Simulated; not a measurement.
# C₂H (doublet): one geometry, many settings at scale of all distances = 1.488

What do other methods and options give for C₂H (doublet) at this geometry, and how long do they take?

Method: the settings change from run to run; program: unnamed code, Gaussian basis.

19 further runs of the same task are left out: 1 for a mislabelled method, 2 for a known fault of the program, 12 that didn't finish, 4 set aside as unsound or not needed.

### Step 1. The system

The geometry derives from a PBE0/def2-TZVP stationary point (not a proven minimum). All distances are scaled together.

3 atoms, charge 0, spin multiplicity 2.

Atoms are counted from 1 here; the program's logs count them from 0.

No contacts short enough for the rule that draws bonds.

### Step 2. NEVPT4(SD)(9,6)/6-31G

in.yaml reads:

```yaml
crystal:
  periodic: [false, false, false]
  atoms:
    - {symbol: C, position_ang: [0.000000, 0.000000, 0.066563]}
    - {symbol: C, position_ang: [0.000000, 0.000000, -1.719359]}
    - {symbol: H, position_ang: [0.000000, 0.000000, 1.652796]}
basis:
  gaussian: {orbitals: 6-31G}
magnetization: {spin_polarized: false, initial_magnetization: 1}
hamiltonian: {pseudopotentials: {relativity: none}}
correlation: {method: fic_nevpt4_sd, electrons: outside_noble_gas, active_space: {window: {electrons: 9, orbitals: 6}, states: [{multiplicity: 2, weights: [1, 1, 1]}]}}
scf: {lower_state_search: full}
```

On the command line:

```bash
$ dft run in.yaml --threads 1 --pin off --events-out ev --progress --plain --max-ram 2393MiB
```

Standard output, shortened:

```text
Functional definition: HF
  name "HF"
  cite "Fock, Z. Phys. 61, 126 (1930) doi:10.1007/BF01340294"
  parent pbe
[...]
448 factors; integrals over basis functions are off by at most 4.0e-8 eV
[...]
mean field -2064.40604087 eV, -75.8655226973 hartree, gradient 1.4e-6 eV, S^2 0.750000; 15 other end points of the search recorded, 0 dependent functions left out
reference -2064.40604087 eV, -75.8655226973 hartree; 7, 6 occupied and 13, 14 virtual orbitals, 448 factors
state -2066.14065074 eV, -75.9292684342 hartree
state -2064.75142665 eV, -75.8782153907 hartree
state -2063.81514910 eV, -75.8438078253 hartree
state -2066.14065074 eV, -75.9292684342 hartree; corrected -2070.55459617 eV, -76.0914779370 hartree
state -2064.75142665 eV, -75.8782153907 hartree; corrected -2069.46818502 eV, -76.0515530637 hartree
state -2063.81514910 eV, -75.8438078253 hartree; corrected -2067.78830919 eV, -75.9898187656 hartree
state -2064.71432932 eV, -75.8768520890 hartree
state -2064.70427636 eV, -75.8764826492 hartree
state -2062.83646615 eV, -75.8078418901 hartree
state -2064.71432932 eV, -75.8768520890 hartree; corrected -2070.11116281 eV, -76.0751820615 hartree
state -2064.70427636 eV, -75.8764826492 hartree; corrected -2070.35590777 eV, -76.0841762728 hartree
state -2062.83646615 eV, -75.8078418901 hartree; corrected -2067.15485497 eV, -75.9665397523 hartree
state -2066.14065074 eV, -75.9292684342 hartree; corrected -2070.55459617 eV, -76.0914779370 hartree
state -2064.75142665 eV, -75.8782153907 hartree; corrected -2069.46818502 eV, -76.0515530637 hartree
state -2063.81514910 eV, -75.8438078253 hartree; corrected -2067.78830919 eV, -75.9898187656 hartree
[...]
Total energy: -2069.27036346 eV, -76.0442832554 hartree
```

Wall time 1.8 s (1 thread of Arm Neoverse V1, shared host).

From the report: 17 determinants; active occupations (of the averaged states) 2.00, 2.00, 1.99, 1.32, 1.19, 0.50.

### Step 3. BCCD(T) on UHF/6-31G

in.yaml reads:

```yaml
crystal:
  periodic: [false, false, false]
  atoms:
    - {symbol: C, position_ang: [0.000000, 0.000000, 0.066563]}
    - {symbol: C, position_ang: [0.000000, 0.000000, -1.719359]}
    - {symbol: H, position_ang: [0.000000, 0.000000, 1.652796]}
basis:
  gaussian: {orbitals: 6-31G, fitting: {mean_field: def2-universal-jkfit}}
magnetization: {spin_polarized: true, initial_magnetization: 1}
correlation: {method: bccd_t, electrons: all}
```

Launched as before.

Standard output, shortened:

```text
Functional definition: HF
  name "HF"
  cite "Fock, Z. Phys. 61, 126 (1930) doi:10.1007/BF01340294"
  parent pbe
[...]
168 factors; integrals over basis functions are off by at most 1.1e-1 eV
[...]
mean field -2066.25844496 eV, -75.9335972918 hartree, gradient 3.0e-6 eV, S^2 1.810320; 23 other end points of the search recorded, 0 dependent functions left out
determinant -2066.25844496 eV, -75.9335972918 hartree, with singles and doubles -2070.62431218 eV, -76.0940399529 hartree
determinant -2065.52927849 eV, -75.9068009184 hartree, with singles and doubles -2070.37705903 eV, -76.0849535675 hartree
determinant -2064.59149444 eV, -75.8723379903 hartree, with singles and doubles -2068.56451462 eV, -76.0183437888 hartree
determinant -2064.46005138 eV, -75.8675075470 hartree, with singles and doubles -2070.55532415 eV, -76.0915046897 hartree
[...]
determinant -2062.81794799 eV, -75.8071613606 hartree, with singles and doubles -2067.77339374 eV, -75.9892706329 hartree
determinant -2066.25844496 eV, -75.9335972918 hartree, with singles and doubles -2070.77454036 eV, -76.0995607367 hartree
determinant -2065.52927849 eV, -75.9068009184 hartree, with singles and doubles -2070.61971745 eV, -76.0938710998 hartree
determinant -2064.46005138 eV, -75.8675075470 hartree, with singles and doubles -2070.62602768 eV, -76.0941029967 hartree
reference -2066.25844496 eV, -75.9335972918 hartree; 7, 6 occupied and 13, 14 virtual orbitals, 168 factors
second order -2.88991715 eV of doubles, -0.00000000 eV of singles
cycle   1  -4.54024959 eV  change   -2.4e-2 eV  update   1.1e-1
[...]
cycle  24  -4.38292914 eV  change    1.0e-5 eV  update   2.4e-6
perturbative correction -0.51444434 eV, -0.0189054806 hartree
WARN: the results are in doubt because among natural orbitals full CI differs from the method by -0.129 eV
Total energy: -2071.15581843 eV, -76.1135724476 hartree
In doubt: among natural orbitals full CI differs from the method by -0.129 eV
```

Run time: 2.3 s. Hardware: 1 thread of Arm Neoverse V1, shared host.

From the report: ⟨S²⟩ of the determinant 1.810 (pure doublet: 0.75); correlation -4.8974 eV; largest double amplitude 0.26. The determinant is far from a pure spin state, so its energy mixes those of several spin states (harmless only where they are near-degenerate, as at dissociation). Mind the lines of doubt at the end of the log.

### Step 4. MRCISD+Q(3,2)/6-31G

in.yaml reads:

```yaml
crystal:
  periodic: [false, false, false]
  atoms:
    - {symbol: C, position_ang: [0.000000, 0.000000, 0.066563]}
    - {symbol: C, position_ang: [0.000000, 0.000000, -1.719359]}
    - {symbol: H, position_ang: [0.000000, 0.000000, 1.652796]}
basis:
  gaussian: {orbitals: 6-31G}
magnetization: {spin_polarized: false, initial_magnetization: 1}
correlation: {method: fic_mrcisd_q, electrons: valence, active_space: {window: {electrons: 3, orbitals: 2}}}
```

The command is unchanged.

Standard output, shortened:

```text
Functional definition: HF
  name "HF"
  cite "Fock, Z. Phys. 61, 126 (1930) doi:10.1007/BF01340294"
  parent pbe
[...]
286 factors; integrals over basis functions are off by at most 2.6e-4 eV
[...]
mean field -2064.40594395 eV, -75.8655191356 hartree, gradient 1.4e-6 eV, S^2 0.750000; 10 other end points of the search recorded, 0 dependent functions left out
reference -2064.40594395 eV, -75.8655191356 hartree; 7, 6 occupied and 13, 14 virtual orbitals, 286 factors
state -2064.40594395 eV, -75.8655191356 hartree
contracted CI cycle   1: correlation 0.00000000 eV, 0.0000000000 hartree, residual 1.44e1 eV
contracted CI cycle   2: correlation -4.27393246 eV, -0.1570641209 hartree, residual 3.89e0 eV
contracted CI cycle   3: correlation -4.81911169 eV, -0.1770990880 hartree, residual 2.08e0 eV
contracted CI cycle   4: correlation -4.99126380 eV, -0.1834255614 hartree, residual 1.36e0 eV
contracted CI cycle   5: correlation -5.06979393 eV, -0.1863114905 hartree, residual 8.07e-1 eV
[...]
contracted CI cycle   8: correlation -5.47780869 eV, -0.2013057564 hartree, residual 7.97e-2 eV
contracted CI cycle   9: correlation -5.47799052 eV, -0.2013124383 hartree, residual 3.10e-2 eV
contracted CI cycle  10: correlation -5.47801721 eV, -0.2013134195 hartree, residual 1.36e-2 eV
contracted CI cycle  11: correlation -5.47802238 eV, -0.2013136093 hartree, residual 5.28e-3 eV
contracted CI cycle  12: correlation -5.47802324 eV, -0.2013136410 hartree, residual 2.31e-3 eV
contracted CI cycle  13: correlation -5.47802340 eV, -0.2013136468 hartree, residual 1.06e-3 eV
state -2064.34969062 eV, -75.8634518638 hartree; corrected -2071.21191982 eV, -76.1156341355 hartree
state -2064.34969062 eV, -75.8634518638 hartree; corrected -2071.21191982 eV, -76.1156341355 hartree
WARN: 1 active orbitals are nearly empty or full. The corrections depend on them more than the energy does, and are more stable in an active space without them
WARN: the results are in doubt because another end's mean lies 0.056 eV lower, and its corrected mean 0.225 eV higher
Total energy: -2071.21191982 eV, -76.1156341355 hartree
In doubt: another end's mean lies 0.056 eV lower, and its corrected mean 0.225 eV higher
```

Wall time 0.72 s (1 thread of Arm Neoverse V1, shared host).

From the report: 2 determinants; active occupations 2.00, 1.00. The program marks this result as in doubt; its last lines say why.

### Step 5. CCSDT(Q)/cc-pVDZ

in.yaml reads:

```yaml
crystal:
  periodic: [false, false, false]
  atoms:
    - {symbol: C, position_ang: [0.000000, 0.000000, 0.066563]}
    - {symbol: C, position_ang: [0.000000, 0.000000, -1.719359]}
    - {symbol: H, position_ang: [0.000000, 0.000000, 1.652796]}
basis:
  gaussian: {orbitals: cc-pVDZ}
magnetization: {spin_polarized: false, initial_magnetization: 1}
hamiltonian: {xc: {name: PBE0}}
correlation: {method: ccsdt_q, electrons: outside_noble_gas}
```

Launched as before.

Standard output, shortened:

```text
Functional definition: PBE0
  name "PBE0"
  cite "Adamo & Barone, J. Chem. Phys. 110, 6158 (1999) doi:10.1063/1.478522"
  cite "Perdew, Burke & Ernzerhof, Phys. Rev. Lett. 77, 3865 (1996) doi:10.1103/PhysRevLett.77.3865"
  parent pbe
[...]
576 factors; integrals over basis functions are off by at most 2.1e-7 eV
[...]
mean field -2076.13211609 eV, -76.2964480133 hartree, gradient 1.5e-6 eV, S^2 0.750000; 0 other end points of the search recorded, 0 dependent functions left out
[...]
unrestricted determinant -2066.98438606 eV, -75.9602751352 hartree, S^2 1.7789
2 core orbitals not correlated: weight in the atoms' cores, before any rotation towards them, 1.000 or more for the frozen orbitals, at most 0.000 for the correlated occupied ones
reference -2064.54203913 eV, -75.8705205411 hartree; 5, 4 occupied and 26, 27 virtual orbitals, 576 factors
second order -8.67339301 eV of doubles, -0.29924736 eV of singles
cycle   1  -7.66780712 eV  change    9.4e-1 eV  update   1.9e-1
[...]
cycle  34  -9.32168314 eV  change   -2.5e-7 eV  update   2.0e-7
perturbative correction -0.14415609 eV, -0.0052976387 hartree
WARN: these amplitudes may be one of several solutions (largest doubles amplitude 0.26, level shift 0.80 eV)
Total energy: -2074.00787836 eV, -76.2183837166 hartree
```

It took 10 s on 1 thread of Arm Neoverse V1, shared host.

From the report: correlation -9.4658 eV; T1 0.021; largest double amplitude 0.26. The orbitals are Kohn-Sham ones, so correlation energy and T1 don't compare with those on Hartree-Fock orbitals. The report flags that the cluster equations may have other roots.

### Step 6. BCCD(T) on ROHF/def2-mTZVP

Edit in.yaml of step 5 so:

```diff
@@ -7,5 +7,5 @@
 basis:
-  gaussian: {orbitals: cc-pVDZ}
+  gaussian: {orbitals: def2-mTZVP}
 magnetization: {spin_polarized: false, initial_magnetization: 1}
-hamiltonian: {xc: {name: PBE0}}
-correlation: {method: ccsdt_q, electrons: outside_noble_gas}
+correlation: {method: bccd_t, electrons: all}
+accuracy: high
```

Launched as before.

Standard output, shortened:

```text
Functional definition: HF
  name "HF"
  cite "Fock, Z. Phys. 61, 126 (1930) doi:10.1007/BF01340294"
  parent pbe
[...]
741 factors; integrals over basis functions are off by at most 3.7e-9 eV
[...]
mean field -2065.38876045 eV, -75.9016369758 hartree, gradient 1.2e-8 eV, S^2 0.750000; 11 other end points of the search recorded, 0 dependent functions left out
[...]
determinant -2065.38876045 eV, -75.9016369758 hartree, with singles and doubles -2074.15054159 eV, -76.2236264936 hartree
determinant -2065.33896899 eV, -75.8998071735 hartree, with singles and doubles -2074.34335694 eV, -76.2307123269 hartree
determinant -2065.33896899 eV, -75.8998071735 hartree, with singles and doubles -2074.34335658 eV, -76.2307123138 hartree
determinant -2065.05466685 eV, -75.8893592624 hartree, with singles and doubles -2074.25760639 eV, -76.2275610525 hartree
[...]
determinant -2065.33896899 eV, -75.8998071735 hartree, with singles and doubles -2074.35937846 eV, -76.2313011072 hartree
determinant -2065.33896899 eV, -75.8998071735 hartree, with singles and doubles -2074.35937967 eV, -76.2313011517 hartree
determinant -2065.05466685 eV, -75.8893592624 hartree, with singles and doubles -2074.26352939 eV, -76.2277787187 hartree
unrestricted determinant -2067.22209533 eV, -75.9690107898 hartree, S^2 1.8071
reference -2065.05466685 eV, -75.8893592624 hartree; 7, 6 occupied and 34, 35 virtual orbitals, 741 factors
second order -8.91262486 eV of doubles, -0.02959422 eV of singles
cycle   1  -9.08092786 eV  change    1.3e-1 eV  update   3.1e-2
[...]
cycle  42  -9.18913113 eV  change   4.3e-10 eV  update  5.0e-10
perturbative correction -0.75899736 eV, -0.0278926385 hartree
WARN: the results are in doubt because among natural orbitals full CI differs from the method by -0.107 eV
Total energy: -2075.00279534 eV, -76.2549462412 hartree
In doubt: among natural orbitals full CI differs from the method by -0.107 eV
```

Run time: 14 s. Hardware: 1 thread of Arm Neoverse V1, shared host.

From the report: correlation -9.9481 eV; largest double amplitude 0.21. Mind the lines of doubt at the end of the log.

### Step 7. CCSDT(Q) on UHF/6-31G

in.yaml reads:

```yaml
crystal:
  periodic: [false, false, false]
  atoms:
    - {symbol: C, position_ang: [0.000000, 0.000000, 0.066563]}
    - {symbol: C, position_ang: [0.000000, 0.000000, -1.719359]}
    - {symbol: H, position_ang: [0.000000, 0.000000, 1.652796]}
basis:
  gaussian: {orbitals: 6-31G}
magnetization: {spin_polarized: true, initial_magnetization: 1}
correlation: {method: ccsdt_q, electrons: outside_noble_gas}
scf: {lower_state_search: off}
```

Same command.

Standard output, shortened:

```text
Functional definition: HF
  name "HF"
  cite "Fock, Z. Phys. 61, 126 (1930) doi:10.1007/BF01340294"
  parent pbe
[...]
448 factors; integrals over basis functions are off by at most 4.0e-8 eV
[...]
mean field -2066.25906563 eV, -75.9336201012 hartree, gradient 1.3e-6 eV, S^2 1.810249; 0 other end points of the search recorded, 0 dependent functions left out
2 core orbitals not correlated: weight in the atoms' cores, before any rotation towards them, 1.000 or more for the frozen orbitals, at most 0.000 for the correlated occupied ones
reference -2066.25906563 eV, -75.9336201012 hartree; 5, 4 occupied and 13, 14 virtual orbitals, 448 factors
second order -2.83151538 eV of doubles, -0.00000000 eV of singles
cycle   1  -3.34208904 eV  change   -5.1e-1 eV  update   1.1e-1
[...]
cycle  38  -4.89430192 eV  change   -2.1e-7 eV  update   1.8e-7
perturbative correction -0.08057152 eV, -0.0029609486 hartree
Total energy: -2071.23393907 eV, -76.1164433280 hartree
Checks for a lower state left out: stability, starts, cluster_reference, orbital_swaps, neighbouring_geometries, increment
```

Run time: 3.1 s. Hardware: 1 thread of Arm Neoverse V1, shared host.

From the report: ⟨S²⟩ of the determinant 1.810 (pure doublet: 0.75); correlation -4.9749 eV; T1 0.130; largest double amplitude 0.36. The determinant is far from a pure spin state, so its energy mixes those of several spin states (harmless only where they are near-degenerate, as at dissociation).

### Step 8. MP2 on ROHF/STO-3G

in.yaml reads:

```yaml
crystal:
  periodic: [false, false, false]
  atoms:
    - {symbol: C, position_ang: [0.000000, 0.000000, 0.066563]}
    - {symbol: C, position_ang: [0.000000, 0.000000, -1.719359]}
    - {symbol: H, position_ang: [0.000000, 0.000000, 1.652796]}
basis:
  gaussian: {orbitals: STO-3G}
magnetization: {spin_polarized: false, initial_magnetization: 1}
hamiltonian: {pseudopotentials: {relativity: none}}
correlation: {method: mp2, electrons: valence}
scf: {lower_state_search: full}
output: {forces: true}
```

Launched as before.

Standard output, shortened:

```text
Functional definition: HF
  name "HF"
  cite "Fock, Z. Phys. 61, 126 (1930) doi:10.1007/BF01340294"
  parent pbe
[...]
140 factors; integrals over basis functions are off by at most 2.5e-5 eV
[...]
mean field -2037.17917667 eV, -74.8649538928 hartree, gradient 1.5e-6 eV, S^2 0.750000; 20 other end points of the search recorded, 0 dependent functions left out
unrestricted determinant -2040.02156262 eV, -74.9694096501 hartree, S^2 1.9767
2 core orbitals not correlated: weight in the atoms' cores, before any rotation towards them, 1.000 or more for the frozen orbitals, at most 0.000 for the correlated occupied ones
reference -2037.17917667 eV, -74.8649538928 hartree; 5, 4 occupied and 4, 5 virtual orbitals, 140 factors
second order -3.23302520 eV of doubles, -0.01528540 eV of singles
[...]
Total energy: -2040.42748726 eV, -74.9843271054 hartree
Atom 0 at     0.000000     0.000000     0.066563 Å, force    -0.000000    -0.000000    -3.282487 eV/Å
Atom 1 at     0.000000     0.000000    -1.719359 Å, force    -0.000000     0.000000     9.126827 eV/Å
Atom 2 at     0.000000     0.000000     1.652796 Å, force     0.000000     0.000000    -5.844339 eV/Å
Dipole moment:     0.000000     0.000000     0.456742 e Å
```

It took 0.24 s on 1 thread of Arm Neoverse V1, shared host.

### Step 9. CCSDT(Q)/B/STO-3G

Edit in.yaml of step 8 so:

```diff
@@ -9,5 +9,3 @@
 magnetization: {spin_polarized: false, initial_magnetization: 1}
-hamiltonian: {pseudopotentials: {relativity: none}}
-correlation: {method: mp2, electrons: valence}
-scf: {lower_state_search: full}
-output: {forces: true}
+hamiltonian: {xc: {name: PBE}}
+correlation: {method: ccsdt_q_b, electrons: outside_noble_gas}
```

Same command.

Standard output, shortened:

```text
Functional definition: PBE
  name "PBE"
  cite "Perdew, Burke & Ernzerhof, Phys. Rev. Lett. 77, 3865 (1996) doi:10.1103/PhysRevLett.77.3865"
  parent pbe
[...]
167 factors; integrals over basis functions are off by at most 4.6e-8 eV
[...]
mean field -2049.55393040 eV, -75.3197177048 hartree, gradient 9.3e-6 eV, S^2 0.750000; 2 other end points of the search recorded, 0 dependent functions left out
unrestricted determinant -2040.02155973 eV, -74.9694095440 hartree, S^2 1.9767
2 core orbitals not correlated: weight in the atoms' cores, before any rotation towards them, 1.000 or more for the frozen orbitals, at most 0.000 for the correlated occupied ones
reference -2036.02226822 eV, -74.8224382915 hartree; 5, 4 occupied and 4, 5 virtual orbitals, 167 factors
second order -7.18147757 eV of doubles, -0.12376799 eV of singles
cycle   1  -6.04351382 eV  change   -6.6e-1 eV  update   1.2e-1
[...]
cycle  32  -7.50489547 eV  change    3.2e-7 eV  update   1.1e-7
perturbative correction -0.19212077 eV, -0.0070603079 hartree
WARN: these amplitudes may be one of several solutions (largest doubles amplitude 0.35, level shift 5.21 eV)
Total energy: -2043.71928445 eV, -75.1052984208 hartree
```

Run time: 3.7 s. Hardware: 1 thread of Arm Neoverse V1, shared host.

From the report: correlation -7.6970 eV; T1 0.050; largest double amplitude 0.35. The orbitals are Kohn-Sham ones, so correlation energy and T1 don't compare with those on Hartree-Fock orbitals. The report flags that the cluster equations may have other roots.

### Step 10. MP2 on ROHF/6-31G

Edit in.yaml of step 9 so:

```diff
@@ -7,5 +7,6 @@
 basis:
-  gaussian: {orbitals: STO-3G}
+  gaussian: {orbitals: 6-31G}
 magnetization: {spin_polarized: false, initial_magnetization: 1}
-hamiltonian: {xc: {name: PBE}}
-correlation: {method: ccsdt_q_b, electrons: outside_noble_gas}
+correlation: {method: mp2, electrons: all}
+scf: {lower_state_search: off}
+output: {forces: true}
```

The command is unchanged.

Standard output, shortened:

```text
Functional definition: HF
  name "HF"
  cite "Fock, Z. Phys. 61, 126 (1930) doi:10.1007/BF01340294"
  parent pbe
[...]
286 factors; integrals over basis functions are off by at most 2.6e-4 eV
[...]
mean field -2064.34969062 eV, -75.8634518638 hartree, gradient 2.3e-6 eV, S^2 0.750000; 0 other end points of the search recorded, 0 dependent functions left out
reference -2064.34969062 eV, -75.8634518638 hartree; 7, 6 occupied and 13, 14 virtual orbitals, 286 factors
second order -4.95705927 eV of doubles, -0.03534129 eV of singles
[...]
Total energy: -2069.34209118 eV, -76.0469192004 hartree
Atom 0 at     0.000000     0.000000     0.066563 Å, force     0.000000     0.000000    -7.097267 eV/Å
Atom 1 at     0.000000     0.000000    -1.719359 Å, force    -0.000000    -0.000000    12.151356 eV/Å
Atom 2 at     0.000000     0.000000     1.652796 Å, force     0.000000     0.000000    -5.054089 eV/Å
Dipole moment:    -0.000000    -0.000000     0.127504 e Å
Checks for a lower state left out: starts, cluster_reference, orbital_swaps, neighbouring_geometries, increment
```

Run time: 0.18 s. Hardware: 1 thread of Arm Neoverse V1, shared host.

### Step 11. All runs side by side

Where basis and cores are those of an earlier FCI/6-31G run (-2071.2383 eV), and the state is the same kind, the miss against it is given. † marks a result that the program doubts.

```csv
level,correlated,functions,energy (eV),from FCI (meV),time
"NEVPT4(SD)(9,6)/6-31G (mean of several states)",outside noble gas,20,-2069.2704,,1.8 s
BCCD(T) on UHF/6-31G †,all,20,-2071.1558,,2.3 s
"MRCISD+Q(3,2)/6-31G †",valence,20,-2071.2119,,0.72 s
CCSDT(Q)/cc-pVDZ (on PBE0 orbitals) †,outside noble gas,33,-2074.0079,,10 s
BCCD(T) on ROHF/def2-mTZVP †,all,41,-2075.0028,,14 s
CCSDT(Q) on UHF/6-31G,outside noble gas,20,-2071.2339,4.3,3.1 s
MP2 on ROHF/STO-3G,valence,11,-2040.4275,,0.24 s
CCSDT(Q)/B/STO-3G (on PBE orbitals) †,outside noble gas,11,-2043.7193,,3.7 s
MP2 on ROHF/6-31G,all,20,-2069.3421,,0.18 s
```

### Step 12. Results

```
quantity                               value
    runs                                   9
quickest           MP2 on ROHF/6-31G, 0.18 s
 slowest  BCCD(T) on ROHF/def2-mTZVP †, 14 s
```

What this shows: Total energies in different bases, with other cores or another treatment of relativity can't be set against each other. BCCD(T) on ROHF/def2-mTZVP † took 78 times as long as MP2 on ROHF/6-31G; the jobs differ in more than the method.
